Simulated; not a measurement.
# The cluster MnBr2 (doublet): one molecule under many settings

How do the results and run time of the cluster MnBr2 (doublet) respond when the settings are drawn wide?

Method: the settings change from run to run; program: unnamed code, Gaussian basis.

1 further run of the same task is left out (for a known fault of the program). Runs told in other sessions of the task aren't counted.

## 1. The molecule

The geometry comes from an earlier relaxation with r2SCAN-D4 in a triple-zeta def2 set; it is a stationary point.

3 atoms, charge 0, spin multiplicity 2.

Atoms are counted from 1 here; the program's logs count them from 0.

Bond lengths: Mn1–Br2 2.289 Å, Mn1–Br3 2.289 Å. Angles: Br2–Mn1–Br3 179.8°.

## 2. B3LYP5/ANO-RCC-VTZP

Set apart from the defaults: charge -1, multiplicity 1, a grid of angular degree 47.

File in.yaml:

```yaml
crystal:
  periodic: [false, false, false]
  atoms:
    - {symbol: Mn, position_ang: [-0.002437, -0.000293, 0.000300]}
    - {symbol: Br, position_ang: [0.022529, -1.712482, -1.518907]}
    - {symbol: Br, position_ang: [-0.020091, 1.712774, 1.518607]}
basis:
  gaussian: {orbitals: ANO-RCC-VTZP, final_grid: {core_spheres: 20, valence_spheres: 16, degree: 47}}
total_charge: -1
hamiltonian: {xc: {name: B3LYP5}}
scf: {omitted_lower_state_checks: [starts]}
```

Launch:

```sh
dft run in.yaml --threads 4 --pin off --events-out ev --progress --plain --max-ram 3916MiB
```

Standard output:

```text
Functional definition: B3LYP5
  name "B3LYP5"
  cite "Stephens, Devlin, Chabalowski & Frisch, J. Phys. Chem. 98, 11623 (1994) doi:10.1021/j100096a001"
  cite "Becke, Phys. Rev. A 38, 3098 (1988) doi:10.1103/PhysRevA.38.3098"
  cite "Lee, Yang & Parr, Phys. Rev. B 37, 785 (1988) doi:10.1103/PhysRevB.37.785"
  cite "Vosko, Wilk & Nusair, Can. J. Phys. 58, 1200 (1980) doi:10.1139/p80-159"
  parameter a0 = 0.2
  parameter ax = 0.72
  parameter ac = 0.81
  exchange = (1 - a0 - ax)*slater_x + ax*b88_x + a0*exact_x
  correlation = (1 - ac)*vwn5_c + ac*lyp_c
these checks for a lower state are left out or cut short: starts
1047 factors; integrals over basis functions are off by at most 6.9e-4 eV
mean field evaluation 1: about -173360.4499 eV, gradient 3.0e1 eV
mean field evaluation 2: about -173353.9078 eV, gradient 7.5e1 eV
mean field evaluation 4: about -173361.7276 eV, gradient 4.2e0 eV
mean field evaluation 8: about -173361.7796 eV, gradient 1.2e-1 eV
mean field evaluation 16: about -173362.6993 eV, gradient 2.2e-1 eV
mean field -173362.70114769 eV, -6370.9617577182 hartree, gradient 3.3e-6 eV, S^2 0.000000; 0 other end points of the search recorded, 0 dependent functions left out
reference -173362.70136177 eV, -6370.9617655855 hartree; 48, 48 occupied and 97, 97 virtual orbitals, 1047 factors
Total energy: -173362.70136177 eV, -6370.9617655855 hartree
Relativity: scalar
Checks for a lower state left out: starts
```

Run time: 30 s. Hardware: 4 threads of Arm Neoverse V2, shared host.

## 3. RPA/cc-pVTZ

Set apart from the defaults: correlated electrons set to outside_noble_gas.

File in.yaml:

```yaml
crystal:
  periodic: [false, false, false]
  atoms:
    - {symbol: Mn, position_ang: [-0.002437, -0.000293, 0.000300]}
    - {symbol: Br, position_ang: [0.022529, -1.712482, -1.518907]}
    - {symbol: Br, position_ang: [-0.020091, 1.712774, 1.518607]}
basis:
  gaussian: {orbitals: cc-pVTZ}
magnetization: {spin_polarized: true, initial_magnetization: 1}
hamiltonian: {xc: {name: HF}}
correlation: {method: rpa, electrons: outside_noble_gas}
```

The command is unchanged.

Standard output, shortened:

```text
Functional definition: HF
  name "HF"
  cite "Fock, Z. Phys. 61, 126 (1930) doi:10.1007/BF01340294"
  parent pbe
[...]
1074 factors; integrals over basis functions are off by at most 9.5e-4 eV
[...]
mean field -171290.63325760 eV, -6294.8146672553 hartree, gradient 5.9e-8 eV, S^2 2.767207; 16 other end points of the search recorded, 0 dependent functions left out
37 core orbitals not correlated: weight in the atoms' cores, before any rotation towards them, 0.999 or more for the frozen orbitals, at most 0.000 for the correlated occupied ones
reference -171290.63325760 eV, -6294.8146672553 hartree; 11, 10 occupied and 106, 107 virtual orbitals, 1074 factors
Total energy: -171305.62395369 eV, -6295.3655651757 hartree
```

It took 1.8 min on 4 threads of Arm Neoverse V2, shared host; peak memory 0.81 GiB.

⟨S²⟩ 2.767. The spin excess of 2.02 shows a contaminated determinant.

## 4. HSE06/def2-mTZVPP

This run has atoms shaken by 0.03 Å.

File in.yaml:

```yaml
crystal:
  periodic: [false, false, false]
  atoms:
    - {symbol: Mn, position_ang: [0.001982, 0.010595, 0.017936]}
    - {symbol: Br, position_ang: [0.033875, -1.692440, -1.522253]}
    - {symbol: Br, position_ang: [-0.011874, 1.694649, 1.458431]}
basis:
  gaussian: {orbitals: def2-mTZVPP}
magnetization: {spin_polarized: true, initial_magnetization: 1}
hamiltonian: {xc: {name: HSE06}}
scf: {omitted_lower_state_checks: [starts]}
output: {forces: true}
```

The command is unchanged.

Standard output, shortened:

```text
Functional definition: HSE06
  name "HSE06"
  cite "Heyd, Scuseria & Ernzerhof, J. Chem. Phys. 118, 8207 (2003) doi:10.1063/1.1564060"
  cite "Krukau, Vydrov, Izmaylov & Scuseria, J. Chem. Phys. 125, 224106 (2006) doi:10.1063/1.2404663"
  cite "Heyd & Scuseria, J. Chem. Phys. 120, 7274 (2004) doi:10.1063/1.1668634"
  cite "Ernzerhof & Perdew, J. Chem. Phys. 109, 3313 (1998) doi:10.1063/1.476928"
  cite "Perdew, Burke & Ernzerhof, Phys. Rev. Lett. 77, 3865 (1996) doi:10.1103/PhysRevLett.77.3865"
  parent pbe
[...]
  # The whole range is PBE's own exchange, as in plane waves. The composition of these papers is wPBEh.
[...]
990 factors; integrals over basis functions are off by at most 3.2e-4 eV
61 factors; integrals over basis functions are off by at most 7.2e-7 eV
[...]
mean field -171392.15460091 eV, -6298.5455078085 hartree, gradient 1.3e-10 eV, S^2 2.709520; 0 other end points of the search recorded, 0 dependent functions left out
[...]
reference -171392.15463928 eV, -6298.5455092187 hartree; 48, 47 occupied and 57, 58 virtual orbitals, 990 factors
Total energy: -171392.15463928 eV, -6298.5455092187 hartree
Atom 0 at     0.001982     0.010595     0.017936 Å, force     0.010549    -0.893612    -0.779290 eV/Å
Atom 1 at     0.033875    -1.692440    -1.522253 Å, force     0.000074    -0.123149    -0.100955 eV/Å
Atom 2 at    -0.011874     1.694649     1.458431 Å, force    -0.010623     1.016761     0.880245 eV/Å
Dipole moment:    -0.007054     0.058647     0.080839 e Å
Checks for a lower state left out: starts
```

Wall time 37 s (4 threads of Arm Neoverse V2, shared host); peak memory 0.72 GiB.

Largest force 1.345 eV/Å, dipole 0.48 D, ⟨S²⟩ 2.710. The spin excess of 1.96 shows a contaminated determinant.

## 5. The runs in one table

| level | charge | multiplicity | geometry | functions | energy (eV) | time |
| --- | --- | --- | --- | --- | --- | --- |
| B3LYP5/ANO-RCC-VTZP | -1 | 1 | relaxed | 145 | -173362.701 | 30 s |
| RPA/cc-pVTZ | 0 | 2 | relaxed | 154 | -171305.624 | 1.8 min |
| HSE06/def2-mTZVPP | 0 | 2 | shaken | 105 | -171392.155 | 37 s |

## 6. Outcome

```
quantity                      value
    runs                          3
quickest  B3LYP5/ANO-RCC-VTZP, 30 s
 slowest       RPA/cc-pVTZ, 1.8 min
```

In words: The runs differ in state or geometry as well as level, so their energies can't be set against each other. RPA/cc-pVTZ took 4 times as long as B3LYP5/ANO-RCC-VTZP. The jobs differ in tasks and options as well as level.
